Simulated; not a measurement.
# SiH3O (doublet): PBE, r2SCAN, PBE0, B3LYP, r2SCANh over vertical spin and charge gaps and displaced geometries, cc-pVDZ, part 2 of 3

Gaussian basis; cc-pVDZ, all electrons in the functionals. The steps go on from the part before.

**15. PBE0, charge 0, quartet**

in.yaml reads:

```yaml
crystal:
  periodic: [false, false, false]
  atoms:
    - {symbol: Si, position_ang: [0.004053, 0.000000, 0.532729]}
    - {symbol: O, position_ang: [-0.021964, 0.000002, -1.124355]}
    - {symbol: H, position_ang: [1.476262, -0.000114, 0.783135]}
    - {symbol: H, position_ang: [-0.620188, 1.217950, 1.110025]}
    - {symbol: H, position_ang: [-0.620376, -1.217854, 1.110025]}
basis:
  gaussian: {orbitals: cc-pVDZ}
magnetization: {spin_polarized: true, initial_magnetization: 3}
hamiltonian: {xc: {name: PBE0}}
output: {forces: true, orbitals: {seedname: orbitals}}
```

Run with:

```
$ dft run in.yaml --threads 1 --pin off --events-out ev --progress --plain --max-ram 2393MiB
```

Log:

```text
Functional definition: PBE0
  name "PBE0"
  cite "Adamo & Barone, J. Chem. Phys. 110, 6158 (1999) doi:10.1063/1.478522"
  cite "Perdew, Burke & Ernzerhof, Phys. Rev. Lett. 77, 3865 (1996) doi:10.1103/PhysRevLett.77.3865"
  parent pbe
  parameter a = 0.25
  parameter kappa = 0.804
  parameter beta = 0.06672455060314922
  exchange = (1 - a)*pbe_x(kappa = kappa, mu = beta*pi^2/3) + a*exact_x
  correlation = pbe_c(beta = beta)
440 factors; integrals over basis functions are off by at most 1.1e-3 eV
mean field evaluation 1: about -9958.6214 eV, gradient 1.1e1 eV
mean field evaluation 2: about -9957.0788 eV, gradient 2.2e1 eV
mean field evaluation 4: about -9959.2479 eV, gradient 2.4e0 eV
mean field evaluation 8: about -9959.3868 eV, gradient 1.1e-1 eV
mean field evaluation 16: about -9959.3869 eV, gradient 1.8e-3 eV
mean field -9959.38692572 eV, -366.0007188051 hartree, gradient 5.6e-5 eV, S^2 3.766477; 2 other end points of the search recorded, 0 dependent functions left out
the calculation of the forces begins
reference -9959.38695044 eV, -366.0007197136 hartree; 14, 11 occupied and 33, 36 virtual orbitals, 440 factors
Total energy: -9959.38695044 eV, -366.0007197136 hartree
Atom 0 at     0.004053     0.000000     0.532729 Å, force    -1.089569     0.000084     4.947715 eV/Å
Atom 1 at    -0.021964     0.000002    -1.124355 Å, force     0.624515    -0.000048    -3.657783 eV/Å
Atom 2 at     1.476262    -0.000114     0.783135 Å, force     0.971587    -0.000075    -0.946575 eV/Å
Atom 3 at    -0.620188     1.217950     1.110025 Å, force    -0.253231     0.458838    -0.171679 eV/Å
Atom 4 at    -0.620376    -1.217854     1.110025 Å, force    -0.253302    -0.458799    -0.171679 eV/Å
Dipole moment:     0.081319    -0.000006    -0.033005 e Å
```

Wall time 1.9 s (1 thread of Arm Neoverse V2, shared host).

From the report: ⟨S²⟩ of the determinant 3.766 (pure quartet: 3.75).

From charge 0, doublet: +6.640 eV.

**16. PBE0, charge 1, singlet**

in.yaml: that of step 15 with these lines changed.

```diff
@@ -10,4 +10,5 @@
   gaussian: {orbitals: cc-pVDZ}
-magnetization: {spin_polarized: true, initial_magnetization: 3}
+total_charge: 1
+magnetization: {spin_polarized: true, initial_magnetization: 0}
 hamiltonian: {xc: {name: PBE0}}
-output: {forces: true, orbitals: {seedname: orbitals}}
+output: {orbitals: {seedname: orbitals}}
```

Launched as before.

Log (excerpt; [...] marks lines left out):

```text
Functional definition: PBE0
  name "PBE0"
  cite "Adamo & Barone, J. Chem. Phys. 110, 6158 (1999) doi:10.1063/1.478522"
  cite "Perdew, Burke & Ernzerhof, Phys. Rev. Lett. 77, 3865 (1996) doi:10.1103/PhysRevLett.77.3865"
  parent pbe
[...]
438 factors; integrals over basis functions are off by at most 1.1e-3 eV
[...]
mean field -9954.52909312 eV, -365.8221967501 hartree, gradient 5.8e-6 eV, S^2 1.012754; 9 other end points of the search recorded, 0 dependent functions left out
reference -9954.52911316 eV, -365.8221974865 hartree; 12, 12 occupied and 35, 35 virtual orbitals, 438 factors
Total energy: -9954.52911316 eV, -365.8221974865 hartree
```

Run time: 9.5 s. Hardware: 1 thread of Arm Neoverse V2, shared host.

From the report: ⟨S²⟩ of the determinant 1.013 (pure singlet: 0.00). The determinant is far from a pure spin state, so its energy mixes those of several spin states (harmless only where they are near-degenerate, as at dissociation).

From charge 0, doublet: +11.498 eV.

**17. PBE0, charge 1, triplet**

in.yaml: that of step 16 with these lines changed.

```diff
@@ -11,4 +11,4 @@
 total_charge: 1
-magnetization: {spin_polarized: true, initial_magnetization: 0}
+magnetization: {spin_polarized: true, initial_magnetization: 2}
 hamiltonian: {xc: {name: PBE0}}
-output: {orbitals: {seedname: orbitals}}
+output: {forces: true, orbitals: {seedname: orbitals}}
```

The command is unchanged.

Log:

```text
Functional definition: PBE0
  name "PBE0"
  cite "Adamo & Barone, J. Chem. Phys. 110, 6158 (1999) doi:10.1063/1.478522"
  cite "Perdew, Burke & Ernzerhof, Phys. Rev. Lett. 77, 3865 (1996) doi:10.1103/PhysRevLett.77.3865"
  parent pbe
  parameter a = 0.25
  parameter kappa = 0.804
  parameter beta = 0.06672455060314922
  exchange = (1 - a)*pbe_x(kappa = kappa, mu = beta*pi^2/3) + a*exact_x
  correlation = pbe_c(beta = beta)
438 factors; integrals over basis functions are off by at most 1.1e-3 eV
mean field evaluation 1: about -9929.4594 eV, gradient 7.1e1 eV
mean field evaluation 2: about -9701.1085 eV, gradient 1.4e2 eV
mean field evaluation 4: about -9950.0143 eV, gradient 3.0e1 eV
mean field evaluation 8: about -9954.9440 eV, gradient 1.0e-1 eV
mean field evaluation 16: about -9955.0215 eV, gradient 6.8e-3 eV
mean field -9955.02149653 eV, -365.8402922416 hartree, gradient 4.0e-5 eV, S^2 2.023157; 2 other end points of the search recorded, 0 dependent functions left out
the calculation of the forces begins
reference -9955.02151668 eV, -365.8402929820 hartree; 13, 11 occupied and 34, 36 virtual orbitals, 438 factors
Total energy: -9955.02151668 eV, -365.8402929820 hartree
Atom 0 at     0.004053     0.000000     0.532729 Å, force    -0.091614     0.000007     1.982282 eV/Å
Atom 1 at    -0.021964     0.000002    -1.124355 Å, force    -0.094966     0.000007    -1.496621 eV/Å
Atom 2 at     1.476262    -0.000114     0.783135 Å, force     0.782855    -0.000060    -0.158817 eV/Å
Atom 3 at    -0.620188     1.217950     1.110025 Å, force    -0.298089     0.634520    -0.163422 eV/Å
Atom 4 at    -0.620376    -1.217854     1.110025 Å, force    -0.298187    -0.634474    -0.163422 eV/Å
Dipole moment:     0.007497    -0.000001     0.471850 e Å
```

Wall time 1.9 s (1 thread of Arm Neoverse V2, shared host).

From the report: ⟨S²⟩ of the determinant 2.023 (pure triplet: 2.00).

From charge 0, doublet: +11.005 eV.

**18. PBE0, displaced geometry v1**

in.yaml reads:

```yaml
crystal:
  periodic: [false, false, false]
  atoms:
    - {symbol: Si, position_ang: [0.006616, 0.005053, 0.539795]}
    - {symbol: O, position_ang: [-0.020234, -0.011087, -1.128442]}
    - {symbol: H, position_ang: [1.525956, 0.048107, 0.736434]}
    - {symbol: H, position_ang: [-0.673271, 1.203356, 1.093127]}
    - {symbol: H, position_ang: [-0.715844, -1.216268, 1.041637]}
basis:
  gaussian: {orbitals: cc-pVDZ}
magnetization: {spin_polarized: true, initial_magnetization: 1}
hamiltonian: {xc: {name: PBE0}}
output: {forces: true, orbitals: {seedname: orbitals}}
```

Same command.

Log:

```text
Functional definition: PBE0
  name "PBE0"
  cite "Adamo & Barone, J. Chem. Phys. 110, 6158 (1999) doi:10.1063/1.478522"
  cite "Perdew, Burke & Ernzerhof, Phys. Rev. Lett. 77, 3865 (1996) doi:10.1103/PhysRevLett.77.3865"
  parent pbe
  parameter a = 0.25
  parameter kappa = 0.804
  parameter beta = 0.06672455060314922
  exchange = (1 - a)*pbe_x(kappa = kappa, mu = beta*pi^2/3) + a*exact_x
  correlation = pbe_c(beta = beta)
440 factors; integrals over basis functions are off by at most 1.0e-3 eV
mean field evaluation 1: about -9961.3557 eV, gradient 3.1e1 eV
mean field evaluation 2: about -9943.7626 eV, gradient 7.0e1 eV
mean field evaluation 4: about -9965.8973 eV, gradient 1.9e0 eV
mean field evaluation 8: about -9965.9950 eV, gradient 1.7e-1 eV
mean field evaluation 16: about -9965.9958 eV, gradient 2.7e-2 eV
mean field evaluation 32: about -9965.9965 eV, gradient 3.2e-5 eV
mean field -9965.99651930 eV, -366.2436168894 hartree, gradient 4.7e-6 eV, S^2 0.753999; 2 other end points of the search recorded, 0 dependent functions left out
the calculation of the forces begins
reference -9965.99654027 eV, -366.2436176597 hartree; 13, 12 occupied and 34, 35 virtual orbitals, 440 factors
Total energy: -9965.99654027 eV, -366.2436176597 hartree
Atom 0 at     0.006616     0.005053     0.539795 Å, force     0.126860    -0.177324     0.494060 eV/Å
Atom 1 at    -0.020234    -0.011087    -1.128442 Å, force     0.034954     0.025942    -1.000634 eV/Å
Atom 2 at     1.525956     0.048107     0.736434 Å, force    -0.507313    -0.113337     0.155144 eV/Å
Atom 3 at    -0.673271     1.203356     1.093127 Å, force     0.037676     0.256875     0.201225 eV/Å
Atom 4 at    -0.715844    -1.216268     1.041637 Å, force     0.307822     0.007844     0.150205 eV/Å
Dipole moment:     0.022870    -0.002756     0.370178 e Å
```

Run time: 3 s. Hardware: 1 thread of Arm Neoverse V2, shared host.

From the report: ⟨S²⟩ of the determinant 0.754 (pure doublet: 0.75).

From charge 0, doublet: +0.030 eV.

**19. PBE0, displaced geometry v2**

in.yaml reads:

```yaml
crystal:
  periodic: [false, false, false]
  atoms:
    - {symbol: Si, position_ang: [0.064362, 0.001474, 0.529995]}
    - {symbol: O, position_ang: [-0.126529, 0.009850, -1.115496]}
    - {symbol: H, position_ang: [1.448318, -0.022690, 0.783814]}
    - {symbol: H, position_ang: [-0.565024, 1.140104, 1.128918]}
    - {symbol: H, position_ang: [-0.668270, -1.314833, 1.026035]}
basis:
  gaussian: {orbitals: cc-pVDZ}
magnetization: {spin_polarized: true, initial_magnetization: 1}
hamiltonian: {xc: {name: PBE0}}
output: {forces: true, orbitals: {seedname: orbitals}}
```

Launched as before.

Log:

```text
Functional definition: PBE0
  name "PBE0"
  cite "Adamo & Barone, J. Chem. Phys. 110, 6158 (1999) doi:10.1063/1.478522"
  cite "Perdew, Burke & Ernzerhof, Phys. Rev. Lett. 77, 3865 (1996) doi:10.1103/PhysRevLett.77.3865"
  parent pbe
  parameter a = 0.25
  parameter kappa = 0.804
  parameter beta = 0.06672455060314922
  exchange = (1 - a)*pbe_x(kappa = kappa, mu = beta*pi^2/3) + a*exact_x
  correlation = pbe_c(beta = beta)
440 factors; integrals over basis functions are off by at most 1.2e-3 eV
mean field evaluation 1: about -9960.4487 eV, gradient 3.3e1 eV
mean field evaluation 2: about -9935.9277 eV, gradient 8.0e1 eV
mean field evaluation 4: about -9965.6991 eV, gradient 2.7e0 eV
mean field evaluation 8: about -9965.8208 eV, gradient 2.4e-1 eV
mean field evaluation 16: about -9965.8225 eV, gradient 4.5e-2 eV
mean field evaluation 32: about -9965.7958 eV, gradient 1.1e-1 eV
mean field -9965.82756688 eV, -366.2374080024 hartree, gradient 4.7e-7 eV, S^2 0.754421; 2 other end points of the search recorded, 0 dependent functions left out
the calculation of the forces begins
reference -9965.82758790 eV, -366.2374087746 hartree; 13, 12 occupied and 34, 35 virtual orbitals, 440 factors
Total energy: -9965.82758790 eV, -366.2374087746 hartree
Atom 0 at     0.064362     0.001474     0.529995 Å, force    -1.727837    -1.606727     0.583146 eV/Å
Atom 1 at    -0.126529     0.009850    -1.115496 Å, force    -0.226797    -0.189893    -1.403479 eV/Å
Atom 2 at     1.448318    -0.022690     0.783814 Å, force     1.903327    -0.142911     0.511756 eV/Å
Atom 3 at    -0.565024     1.140104     1.128918 Å, force    -0.554815     1.017301     0.722318 eV/Å
Atom 4 at    -0.668270    -1.314833     1.026035 Å, force     0.606123     0.922231    -0.413742 eV/Å
Dipole moment:     0.069194    -0.001707     0.352180 e Å
```

Wall time 3.9 s (1 thread of Arm Neoverse V2, shared host).

From the report: ⟨S²⟩ of the determinant 0.754 (pure doublet: 0.75).

From charge 0, doublet: +0.199 eV.

The fields below are evaluated on a grid from the run's orbitals.

Frontier orbitals at PBE0/cc-pVDZ (alpha spin), with the share of their density that lies nearest to each atom:

| orbital | energy (eV) | lies on |
| --- | --- | --- |
| HOMO-1 | -9.73 | H5 45 %; O2 24 %; H3 20 % |
| HOMO | -8.93 | O2 58 %; H4 24 %; H3 9 % |
| LUMO | 0.40 | H3, H4, H5 about 21 % each; Si1 20 %; O2 18 % |

ELF in a plane through or near 2 of the atoms.

Values, 10 rows by 14 columns:
```
0.00 0.00 0.00 0.00 0.00 0.00 0.00 0.00 0.00 0.00 0.00 0.00 0.00 0.00
0.00 0.00 0.00 0.00 0.00 0.00 0.00 0.00 0.00 0.00 0.00 0.00 0.00 0.00
0.00 0.00 0.00 0.00 0.00 0.01 0.03 0.03 0.02 0.01 0.00 0.00 0.00 0.00
0.00 0.00 0.00 0.00 0.01 0.05 0.24 0.30 0.31 0.14 0.03 0.00 0.00 0.00
0.00 0.00 0.01 0.12 0.20 0.30 0.11 0.18 0.32 0.26 0.04 0.00 0.00 0.00
0.00 0.00 0.22 0.75 0.73 0.84 0.17 0.64 0.22 0.49 0.17 0.01 0.00 0.00
0.00 0.00 0.21 0.73 0.84 0.65 0.34 0.82 1.00 1.00 0.93 0.08 0.00 0.00
0.00 0.00 0.00 0.09 0.15 0.04 0.09 0.94 1.00 1.00 0.97 0.05 0.00 0.00
0.00 0.00 0.00 0.00 0.00 0.00 0.05 0.50 0.79 0.64 0.13 0.00 0.00 0.00
0.00 0.00 0.00 0.00 0.00 0.00 0.00 0.00 0.00 0.00 0.00 0.00 0.00 0.00
```
The map spans 8.2 Å across and 7.8 Å up, centred on the molecule. Atoms in the plane (x, y in Å): Si1 (0.0, 0.1), H5 (0.9, -1.3).

On the surface of density 0.002 e/bohr³ the electrostatic potential runs from -1.25 V near O2 to 1.75 V near H3.

The spin density lies nearest to O2 85 %; H5 9 %.

**20. B3LYP, charge 0, doublet**

in.yaml reads:

```yaml
crystal:
  periodic: [false, false, false]
  atoms:
    - {symbol: Si, position_ang: [0.004053, 0.000000, 0.532729]}
    - {symbol: O, position_ang: [-0.021964, 0.000002, -1.124355]}
    - {symbol: H, position_ang: [1.476262, -0.000114, 0.783135]}
    - {symbol: H, position_ang: [-0.620188, 1.217950, 1.110025]}
    - {symbol: H, position_ang: [-0.620376, -1.217854, 1.110025]}
basis:
  gaussian: {orbitals: cc-pVDZ}
magnetization: {spin_polarized: true, initial_magnetization: 1}
hamiltonian: {xc: {name: B3LYP}}
```

The command is unchanged.

Log (excerpt; [...] marks lines left out):

```text
Functional definition: B3LYP
  name "B3LYP"
  cite "Stephens, Devlin, Chabalowski & Frisch, J. Phys. Chem. 98, 11623 (1994) doi:10.1021/j100096a001"
  cite "Becke, Phys. Rev. A 38, 3098 (1988) doi:10.1103/PhysRevA.38.3098"
  cite "Lee, Yang & Parr, Phys. Rev. B 37, 785 (1988) doi:10.1103/PhysRevB.37.785"
  cite "Vosko, Wilk & Nusair, Can. J. Phys. 58, 1200 (1980) doi:10.1139/p80-159"
[...]
439 factors; integrals over basis functions are off by at most 1.1e-3 eV
[...]
mean field -9972.27635888 eV, -366.4743967370 hartree, gradient 4.3e-6 eV, S^2 0.753947; 1 other end points of the search recorded, 0 dependent functions left out
reference -9972.27655488 eV, -366.4744039400 hartree; 13, 12 occupied and 34, 35 virtual orbitals, 439 factors
Total energy: -9972.27655488 eV, -366.4744039400 hartree
```

Wall time 2.2 s (1 thread of Arm Neoverse V2, shared host).

From the report: ⟨S²⟩ of the determinant 0.754 (pure doublet: 0.75).

**21. B3LYP, charge 0, quartet**

in.yaml: that of step 20 with these lines changed.

```diff
@@ -10,3 +10,3 @@
   gaussian: {orbitals: cc-pVDZ}
-magnetization: {spin_polarized: true, initial_magnetization: 1}
+magnetization: {spin_polarized: true, initial_magnetization: 3}
 hamiltonian: {xc: {name: B3LYP}}
```

Same command.

Log (excerpt; [...] marks lines left out):

```text
Functional definition: B3LYP
  name "B3LYP"
  cite "Stephens, Devlin, Chabalowski & Frisch, J. Phys. Chem. 98, 11623 (1994) doi:10.1021/j100096a001"
  cite "Becke, Phys. Rev. A 38, 3098 (1988) doi:10.1103/PhysRevA.38.3098"
  cite "Lee, Yang & Parr, Phys. Rev. B 37, 785 (1988) doi:10.1103/PhysRevB.37.785"
  cite "Vosko, Wilk & Nusair, Can. J. Phys. 58, 1200 (1980) doi:10.1139/p80-159"
[...]
440 factors; integrals over basis functions are off by at most 1.1e-3 eV
[...]
mean field -9965.58491175 eV, -366.2284905908 hartree, gradient 3.2e-5 eV, S^2 3.765075; 1 other end points of the search recorded, 0 dependent functions left out
reference -9965.58512032 eV, -366.2284982557 hartree; 14, 11 occupied and 33, 36 virtual orbitals, 440 factors
Total energy: -9965.58512032 eV, -366.2284982557 hartree
```

It took 1.6 s on 1 thread of Arm Neoverse V2, shared host.

From the report: ⟨S²⟩ of the determinant 3.765 (pure quartet: 3.75).

From charge 0, doublet: +6.691 eV.

**22. B3LYP, charge 1, singlet**

in.yaml: that of step 21 with these lines changed.

```diff
@@ -10,3 +10,4 @@
   gaussian: {orbitals: cc-pVDZ}
-magnetization: {spin_polarized: true, initial_magnetization: 3}
+total_charge: 1
+magnetization: {spin_polarized: true, initial_magnetization: 0}
 hamiltonian: {xc: {name: B3LYP}}
```

The command is unchanged.

Log (excerpt; [...] marks lines left out):

```text
Functional definition: B3LYP
  name "B3LYP"
  cite "Stephens, Devlin, Chabalowski & Frisch, J. Phys. Chem. 98, 11623 (1994) doi:10.1021/j100096a001"
  cite "Becke, Phys. Rev. A 38, 3098 (1988) doi:10.1103/PhysRevA.38.3098"
  cite "Lee, Yang & Parr, Phys. Rev. B 37, 785 (1988) doi:10.1103/PhysRevB.37.785"
  cite "Vosko, Wilk & Nusair, Can. J. Phys. 58, 1200 (1980) doi:10.1139/p80-159"
[...]
438 factors; integrals over basis functions are off by at most 1.1e-3 eV
[...]
mean field -9960.81841993 eV, -366.0533252473 hartree, gradient 2.2e-6 eV, S^2 1.011157; 6 other end points of the search recorded, 0 dependent functions left out
reference -9960.81860150 eV, -366.0533319197 hartree; 12, 12 occupied and 35, 35 virtual orbitals, 438 factors
Total energy: -9960.81860150 eV, -366.0533319197 hartree
```

Run time: 6 s. Hardware: 1 thread of Arm Neoverse V2, shared host.

From the report: ⟨S²⟩ of the determinant 1.011 (pure singlet: 0.00). The determinant is far from a pure spin state, so its energy mixes those of several spin states (harmless only where they are near-degenerate, as at dissociation).

From charge 0, doublet: +11.458 eV.

**23. B3LYP, charge 1, triplet**

in.yaml: that of step 22 with these lines changed.

```diff
@@ -11,3 +11,3 @@
 total_charge: 1
-magnetization: {spin_polarized: true, initial_magnetization: 0}
+magnetization: {spin_polarized: true, initial_magnetization: 2}
 hamiltonian: {xc: {name: B3LYP}}
```

Same command.

Log (excerpt; [...] marks lines left out):

```text
Functional definition: B3LYP
  name "B3LYP"
  cite "Stephens, Devlin, Chabalowski & Frisch, J. Phys. Chem. 98, 11623 (1994) doi:10.1021/j100096a001"
  cite "Becke, Phys. Rev. A 38, 3098 (1988) doi:10.1103/PhysRevA.38.3098"
  cite "Lee, Yang & Parr, Phys. Rev. B 37, 785 (1988) doi:10.1103/PhysRevB.37.785"
  cite "Vosko, Wilk & Nusair, Can. J. Phys. 58, 1200 (1980) doi:10.1139/p80-159"
[...]
438 factors; integrals over basis functions are off by at most 1.1e-3 eV
[...]
mean field -9961.28299168 eV, -366.0703979443 hartree, gradient 2.8e-5 eV, S^2 2.020262; 1 other end points of the search recorded, 0 dependent functions left out
reference -9961.28317371 eV, -366.0704046335 hartree; 13, 11 occupied and 34, 36 virtual orbitals, 438 factors
Total energy: -9961.28317371 eV, -366.0704046335 hartree
```

It took 1.5 s on 1 thread of Arm Neoverse V2, shared host.

From the report: ⟨S²⟩ of the determinant 2.020 (pure triplet: 2.00).

From charge 0, doublet: +10.993 eV.

**24. B3LYP, displaced geometry v1**

in.yaml reads:

```yaml
crystal:
  periodic: [false, false, false]
  atoms:
    - {symbol: Si, position_ang: [0.006616, 0.005053, 0.539795]}
    - {symbol: O, position_ang: [-0.020234, -0.011087, -1.128442]}
    - {symbol: H, position_ang: [1.525956, 0.048107, 0.736434]}
    - {symbol: H, position_ang: [-0.673271, 1.203356, 1.093127]}
    - {symbol: H, position_ang: [-0.715844, -1.216268, 1.041637]}
basis:
  gaussian: {orbitals: cc-pVDZ}
magnetization: {spin_polarized: true, initial_magnetization: 1}
hamiltonian: {xc: {name: B3LYP}}
```

Launched as before.

Log (excerpt; [...] marks lines left out):

```text
Functional definition: B3LYP
  name "B3LYP"
  cite "Stephens, Devlin, Chabalowski & Frisch, J. Phys. Chem. 98, 11623 (1994) doi:10.1021/j100096a001"
  cite "Becke, Phys. Rev. A 38, 3098 (1988) doi:10.1103/PhysRevA.38.3098"
  cite "Lee, Yang & Parr, Phys. Rev. B 37, 785 (1988) doi:10.1103/PhysRevB.37.785"
  cite "Vosko, Wilk & Nusair, Can. J. Phys. 58, 1200 (1980) doi:10.1139/p80-159"
[...]
440 factors; integrals over basis functions are off by at most 1.0e-3 eV
[...]
mean field -9972.24131944 eV, -366.4731090616 hartree, gradient 4.7e-6 eV, S^2 0.753741; 2 other end points of the search recorded, 0 dependent functions left out
reference -9972.24151666 eV, -366.4731163092 hartree; 13, 12 occupied and 34, 35 virtual orbitals, 440 factors
Total energy: -9972.24151666 eV, -366.4731163092 hartree
```

Run time: 2.8 s. Hardware: 1 thread of Arm Neoverse V2, shared host.

From the report: ⟨S²⟩ of the determinant 0.754 (pure doublet: 0.75).

From charge 0, doublet: +0.035 eV.

**25. B3LYP, displaced geometry v2**

in.yaml reads:

```yaml
crystal:
  periodic: [false, false, false]
  atoms:
    - {symbol: Si, position_ang: [0.064362, 0.001474, 0.529995]}
    - {symbol: O, position_ang: [-0.126529, 0.009850, -1.115496]}
    - {symbol: H, position_ang: [1.448318, -0.022690, 0.783814]}
    - {symbol: H, position_ang: [-0.565024, 1.140104, 1.128918]}
    - {symbol: H, position_ang: [-0.668270, -1.314833, 1.026035]}
basis:
  gaussian: {orbitals: cc-pVDZ}
magnetization: {spin_polarized: true, initial_magnetization: 1}
hamiltonian: {xc: {name: B3LYP}}
```

Launched as before.

Log (excerpt; [...] marks lines left out):

```text
Functional definition: B3LYP
  name "B3LYP"
  cite "Stephens, Devlin, Chabalowski & Frisch, J. Phys. Chem. 98, 11623 (1994) doi:10.1021/j100096a001"
  cite "Becke, Phys. Rev. A 38, 3098 (1988) doi:10.1103/PhysRevA.38.3098"
  cite "Lee, Yang & Parr, Phys. Rev. B 37, 785 (1988) doi:10.1103/PhysRevB.37.785"
  cite "Vosko, Wilk & Nusair, Can. J. Phys. 58, 1200 (1980) doi:10.1139/p80-159"
[...]
440 factors; integrals over basis functions are off by at most 1.2e-3 eV
[...]
mean field -9972.08250884 eV, -366.4672728795 hartree, gradient 6.5e-6 eV, S^2 0.754181; 2 other end points of the search recorded, 0 dependent functions left out
reference -9972.08270545 eV, -366.4672801050 hartree; 13, 12 occupied and 34, 35 virtual orbitals, 440 factors
Total energy: -9972.08270545 eV, -366.4672801050 hartree
```

Wall time 3 s (1 thread of Arm Neoverse V2, shared host).

From the report: ⟨S²⟩ of the determinant 0.754 (pure doublet: 0.75).

From charge 0, doublet: +0.194 eV.

[end of part 2 of 3]
